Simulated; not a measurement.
Given:

InAs (zinc blende, space group No. 216), a = 6.1865 Å, b = 6.1865 Å, c = 6.1865 Å, α = 90.00°, β = 90.00°, γ = 90.00°; the cell used has 2 atoms.

This is the PBE-relaxed structure.

Problem. All from PBE in a plane-wave PAW code, unless another level is named. Give the highest zone-centre frequency.

Solution. 199 cm⁻¹.

Problem. Give the Young's modulus.

Solution. 64.6 GPa.

Problem. Next, the zero-point energy?

Solution. 25.3 meV/atom.

Problem. And the elastic constants (relaxed ions, GPa)?

Solution. C11 = 70.7, C12 = 37.3, C44 = 33.4.

Space group F-43m (zinc blende). Symmetry was held in the PBE relaxation; phonons on a q-mesh show no instability. The measured gap is 0.44 eV (E0, Γ; static lattice; as given in arXiv:2302.06325), which this level misses. As this level gives no gap, shear constants depend on the k-mesh and smearing (Fermi–Dirac, 0.1 eV here). As this level gives no gap, phonon frequencies hold no LO–TO term and depend on the k-mesh and smearing (Fermi–Dirac, 0.1 eV here).

Potentials: the later of the program's two PAW sets.
